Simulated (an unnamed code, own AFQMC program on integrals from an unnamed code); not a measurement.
# CH₃B (singlet): AFQMC on the coupled-cluster ladder as a fragment species, def2-TZVP, part 2 of 2

unnamed code, Gaussian basis, and an in-house AFQMC program on its integrals; all values are calculated; def2-TZVP, frozen cores.

## (13) UHF

Contents of in.yaml:

```yaml
crystal:
  periodic: [false, false, false]
  atoms:
    - {symbol: C, position_ang: [-0.392854, 0.352235, -0.266162]}
    - {symbol: B, position_ang: [-0.073200, -1.007419, 0.375869]}
    - {symbol: H, position_ang: [-1.166232, 0.873236, 0.327409]}
    - {symbol: H, position_ang: [0.519256, 0.975646, -0.299527]}
    - {symbol: H, position_ang: [-0.766770, 0.201703, -1.295389]}
basis:
  gaussian: {orbitals: def2-TZVP}
magnetization: {spin_polarized: true, initial_magnetization: 0}
hamiltonian: {xc: hf}
output: {orbitals: {seedname: orbitals}}
```

Launch:

```sh
$ dft run in.yaml --threads 1 --pin off --events-out ev --progress --plain --max-ram 16896MiB --backend cuda --devices 0, --max-vram 18GiB
```

The program printed (excerpt; [...] marks lines left out):

```text
Functional definition: HF
  name "HF"
  cite "Fock, Z. Phys. 61, 126 (1930) doi:10.1007/BF01340294"
  parent pbe
[...]
590 factors; their error is unknown
[...]
mean field -1747.34762033 eV, -64.2138406522 hartree, gradient 8.7e-6 eV, S^2 0.323894; 3 other end points of the search recorded, 0 dependent functions left out
reference -1747.34762033 eV, -64.2138406522 hartree; 7, 7 occupied and 73, 73 virtual orbitals, 590 factors
Total energy: -1747.34762033 eV, -64.2138406522 hartree
```

Run time: 4.1 s. Hardware: 1 × NVIDIA H100 80GB HBM3 with 1 thread of AMD EPYC 7R13 (Zen 3), shared host; peak host memory 1.8 GiB.

From the report: ⟨S²⟩ of the determinant 0.324 (pure singlet: 0.00).

## (14) CCSD(T) on UHF

in.yaml: that of step 13 with these lines changed.

```diff
@@ -11,3 +11,2 @@
 magnetization: {spin_polarized: true, initial_magnetization: 0}
-hamiltonian: {xc: hf}
-output: {orbitals: {seedname: orbitals}}
+correlation: {method: ccsd_t, electrons: outside_noble_gas, hamiltonian_folder: ham}
```

Launched as before.

The program printed (excerpt; [...] marks lines left out):

```text
Functional definition: HF
  name "HF"
  cite "Fock, Z. Phys. 61, 126 (1930) doi:10.1007/BF01340294"
  parent pbe
[...]
538 factors; integrals over basis functions are off by at most 1.3e-3 eV
[...]
mean field -1747.34763236 eV, -64.2138410946 hartree, gradient 2.1e-10 eV, S^2 0.323892; 17 other end points of the search recorded, 0 dependent functions left out
determinant -1747.34763236 eV, -64.2138410946 hartree, with singles and doubles -1754.79869222 eV, -64.4876624939 hartree
determinant -1747.34746351 eV, -64.2138348895 hartree, with singles and doubles -1754.79845739 eV, -64.4876538641 hartree
determinant -1745.18207404 eV, -64.1342582942 hartree, with singles and doubles -1752.56338625 eV, -64.4055165144 hartree
determinant -1745.18204849 eV, -64.1342573550 hartree, with singles and doubles -1752.56159777 eV, -64.4054507893 hartree
[...]
determinant -1745.18090953 eV, -64.1342154989 hartree, with singles and doubles -1752.55906137 eV, -64.4053575783 hartree
determinant -1745.18088591 eV, -64.1342146310 hartree, with singles and doubles -1752.55606215 eV, -64.4052473588 hartree
determinant -1747.34763236 eV, -64.2138410946 hartree, with singles and doubles -1754.74195678 eV, -64.4855775048 hartree
determinant -1747.34746351 eV, -64.2138348895 hartree, with singles and doubles -1754.74196608 eV, -64.4855778466 hartree
2 core orbitals not correlated: weight in the atoms' cores, before any rotation towards them, 1.000 or more for the frozen orbitals, at most 0.000 for the correlated occupied ones
reference -1747.34746351 eV, -64.2138348895 hartree; 5, 5 occupied and 73, 73 virtual orbitals, 538 factors
second order -6.28422519 eV of doubles, -0.00000000 eV of singles
cycle   1  -7.39449997 eV  change    2.6e-6 eV  update   4.5e-5
[...]
cycle   4  -7.39449809 eV  change    7.1e-7 eV  update   8.9e-6
perturbative correction -0.26622699 eV, -0.0097836615 hartree
Total energy: -1755.00818860 eV, -64.4953613436 hartree
```

Run time: 10 s. Hardware: 1 × NVIDIA H100 80GB HBM3 with 1 thread of AMD EPYC 7R13 (Zen 3), shared host; peak host memory 1.8 GiB.

From the report: ⟨S²⟩ of the determinant 0.324 (pure singlet: 0.00); correlation -7.6607 eV; T1 0.079; largest double amplitude 0.10.

This run also writes the integrals to the folder ham.

## (15) CCSDT(Q) on UHF

in.yaml: that of step 14 with these lines changed.

```diff
@@ -11,2 +11,2 @@
 magnetization: {spin_polarized: true, initial_magnetization: 0}
-correlation: {method: ccsd_t, electrons: outside_noble_gas, hamiltonian_folder: ham}
+correlation: {method: ccsdt_q, electrons: outside_noble_gas}
```

Same command.

The program printed (excerpt; [...] marks lines left out):

```text
Functional definition: HF
  name "HF"
  cite "Fock, Z. Phys. 61, 126 (1930) doi:10.1007/BF01340294"
  parent pbe
[...]
1097 factors; integrals over basis functions are off by at most 2.0e-7 eV
[...]
mean field -1747.34763317 eV, -64.2138411241 hartree, gradient 2.6e-10 eV, S^2 0.323892; 16 other end points of the search recorded, 0 dependent functions left out
determinant -1747.34763317 eV, -64.2138411241 hartree, with singles and doubles -1754.79679766 eV, -64.4875928699 hartree
determinant -1745.18207703 eV, -64.1342584040 hartree, with singles and doubles -1752.56458094 eV, -64.4055604185 hartree
determinant -1745.18205148 eV, -64.1342574648 hartree, with singles and doubles -1752.56274245 eV, -64.4054928555 hartree
determinant -1745.18202517 eV, -64.1342564981 hartree, with singles and doubles -1752.56110896 eV, -64.4054328257 hartree
[...]
determinant -1745.18093630 eV, -64.1342164828 hartree, with singles and doubles -1752.56398840 eV, -64.4055386433 hartree
determinant -1745.18091251 eV, -64.1342156086 hartree, with singles and doubles -1752.56196455 eV, -64.4054642679 hartree
determinant -1745.18088889 eV, -64.1342147408 hartree, with singles and doubles -1752.55961052 eV, -64.4053777589 hartree
determinant -1747.27594882 eV, -64.2112067729 hartree, with singles and doubles -1754.85181214 eV, -64.4896146149 hartree
2 core orbitals not correlated: weight in the atoms' cores, before any rotation towards them, 1.000 or more for the frozen orbitals, at most 0.000 for the correlated occupied ones
reference -1747.34763317 eV, -64.2138411241 hartree; 5, 5 occupied and 73, 73 virtual orbitals, 1097 factors
second order -6.28401708 eV of doubles, -0.00000000 eV of singles
cycle   1  -6.84914461 eV  change   -5.7e-1 eV  update   8.3e-2
[...]
cycle  20  -7.68641626 eV  change    3.1e-7 eV  update   2.6e-7
perturbative correction -0.01155500 eV, -0.0004246384 hartree
Total energy: -1755.04560442 eV, -64.4967363498 hartree
```

Wall time 20 s (1 × NVIDIA H100 80GB HBM3 with 1 thread of AMD EPYC 7R13 (Zen 3), shared host); peak host memory 1.8 GiB.

From the report: ⟨S²⟩ of the determinant 0.324 (pure singlet: 0.00); correlation -7.6980 eV; T1 0.083; largest double amplitude 0.11.

## (16) Phaseless AFQMC, CISD trial on UHF

It reads the integrals that the CCSD(T) run on this determinant wrote.

Launch:

```sh
$ afqmc ham --method phaseless --trial cisd --walkers 4000 --populations 20 --least-time 60 --time-step 0.005 --steps-per-block 50 --equilibration-blocks 28 --max-blocks 4000 --target-error 0.00019 --factor-cut 1e-05 --start spin_pure --seed 9353 --release-times 0.24,0.51,0.99,1.62,2.4 --release-step 0.03 --release-every 3 --taylor-order 6
```

The program printed:

```text
orbitals 78  electrons 5 5  factors 538 of 538
reference energy -64.21383489 Eh
CCSD correlation -0.27174294 Eh in 14 cycles, weight of the determinant in the CISD state 0.7638
energy of the start -64.454060 Eh
 block  time / (1/Eh)  mean weight  energy / Eh
     1     0.250  1.0003  -64.469984
     2     0.500  1.0000  -64.479870
     3     0.750  0.9999  -64.485333
     4     1.000  1.0001  -64.488641
     5     1.250  1.0003  -64.490792
     6     1.500  0.9998  -64.492137
     7     1.750  0.9996  -64.491974
     8     2.000  1.0001  -64.494202
     9     2.250  1.0000  -64.494093
    10     2.500  1.0000  -64.494647
    11     2.750  1.0000  -64.494620
    12     3.000  1.0001  -64.494602
    13     3.250  1.0000  -64.494539
    14     3.500  0.9998  -64.495858
    15     3.750  1.0001  -64.495888
    16     4.000  0.9999  -64.496277
    17     4.250  0.9998  -64.497397
    18     4.500  1.0001  -64.497499
    19     4.750  0.9996  -64.497008
    20     5.000  1.0001  -64.496477
    21     5.250  1.0001  -64.495289
    22     5.500  1.0000  -64.495327
    23     5.750  1.0001  -64.495232
    24     6.000  0.9997  -64.494768
    25     6.250  1.0004  -64.495440
    26     6.500  0.9998  -64.496230
    27     6.750  1.0001  -64.495648
    28     7.000  0.9998  -64.495516
    29     7.250  1.0000  -64.495478
    30     7.500  0.9999  -64.495235
    31     7.750  1.0002  -64.496840
    32     8.000  0.9999  -64.495580
    33     8.250  1.0002  -64.497650
    34     8.500  1.0000  -64.497618
    35     8.750  1.0000  -64.497114
    36     9.000  1.0001  -64.497381
    37     9.250  1.0003  -64.496758
    38     9.500  0.9998  -64.496703
    39     9.750  1.0003  -64.496229
    40    10.000  1.0004  -64.496246
    41    10.250  1.0000  -64.496352
    42    10.500  0.9999  -64.496516
    43    10.750  0.9998  -64.496582
    44    11.000  0.9999  -64.496291
    45    11.250  1.0000  -64.496629
    46    11.500  1.0004  -64.497183
    47    11.750  1.0001  -64.498199
    48    12.000  1.0002  -64.497334
    49    12.250  1.0000  -64.497399
    50    12.500  1.0000  -64.497442
    51    12.750  1.0000  -64.496543
    52    13.000  0.9995  -64.497067
    53    13.250  1.0000  -64.496334
    54    13.500  0.9999  -64.496979
    55    13.750  1.0001  -64.496275
    56    14.000  1.0000  -64.496714
    57    14.250  1.0001  -64.498622
    58    14.500  1.0003  -64.497209
    59    14.750  1.0002  -64.496671
    60    15.000  0.9997  -64.496818
    61    15.250  0.9997  -64.495927
    62    15.500  1.0005  -64.495399
    63    15.750  0.9999  -64.495378
    64    16.000  0.9998  -64.494561
    65    16.250  1.0002  -64.494535
    66    16.500  1.0000  -64.494205
    67    16.750  0.9998  -64.496375
    68    17.000  0.9997  -64.496064
    69    17.250  1.0004  -64.496726
    70    17.500  1.0000  -64.496331
    71    17.750  1.0002  -64.496336
    72    18.000  1.0000  -64.496347
    73    18.250  1.0000  -64.497967
    74    18.500  0.9996  -64.496174
    75    18.750  1.0001  -64.496127
    76    19.000  0.9997  -64.496757
    77    19.250  1.0003  -64.497555
    78    19.500  1.0000  -64.496125
error from the spread of 20 populations
released: time / (1/Eh)  energy / Eh  error  mean overlap
  0.24  -64.496446  0.000152  1.0005
  0.51  -64.496345  0.000153  1.0048
  0.99  -64.496605  0.000220  1.0012
  1.62  -64.496754  0.000218  0.9966
  2.40  -64.497124  0.000267  0.9807
energy -64.496538 +/- 0.000177 Eh
```

Energy -1755.0402 ± 0.0048 eV. Caveats: constraint bias not in the error.

## (17) All levels side by side

On the RHF determinant, counted from CCSDT(Q) (a yardstick, not exact):

| level | energy (eV) | from CCSDT(Q) (kJ/mol) | statistical error (kJ/mol) |
| --- | --- | --- | --- |
| HF | -1747.2759 | +749.7 |  |
| MP2 | -1753.8127 | +119.0 |  |
| CCSD | -1754.7481 | +28.7 |  |
| CCSD(T) | -1755.0133 | +3.1 |  |
| CCSDT(Q) | -1755.0457 | 0.0 |  |
| Phaseless AFQMC, CISD trial, step 0.005, 4000 walkers | -1755.0325 | +1.3 | 0.4 |

On the UHF determinant, counted from CCSDT(Q) (a yardstick, not exact):

| level | energy (eV) | from CCSDT(Q) (kJ/mol) | statistical error (kJ/mol) |
| --- | --- | --- | --- |
| HF | -1747.3475 | +742.8 |  |
| MP2 | -1753.6317 | +136.4 |  |
| CCSD | -1754.7420 | +29.3 |  |
| CCSD(T) | -1755.0082 | +3.6 |  |
| CCSDT(Q) | -1755.0456 | 0.0 |  |
| Phaseless AFQMC, CISD trial, step 0.005, 4000 walkers | -1755.0402 | +0.5 | 0.5 |

The functionals' totals stand on their own zeros and serve differences with other points: PBE -1756.522 eV; r2SCAN -1758.047 eV; PBE0 -1756.918 eV; B3LYP -1759.691 eV; wB97M-V -1758.442 eV; B2PLYP -1757.560 eV.

## (18) Results

This closing draws on all 2 parts.

| quantity | value |
| --- | --- |
| CCSD(T) on RHF from CCSDT(Q) | +3.1 kJ/mol |
| Phaseless AFQMC, CISD trial on RHF from CCSDT(Q) | +1.3 ± 0.4 kJ/mol |
| CCSD(T) on UHF from CCSDT(Q) | +3.6 kJ/mol |
| Phaseless AFQMC, CISD trial on UHF from CCSDT(Q) | +0.5 ± 0.5 kJ/mol |

What this shows: On RHF the phaseless walk with the CISD trial lies +1.3 kJ/mol from CCSDT(Q), 3 times its error bar. On UHF the phaseless walk with the CISD trial lies +0.5 kJ/mol from CCSDT(Q), within three error bars. Error bars are statistical and leave out the constraint, the time step and what remains of the start.
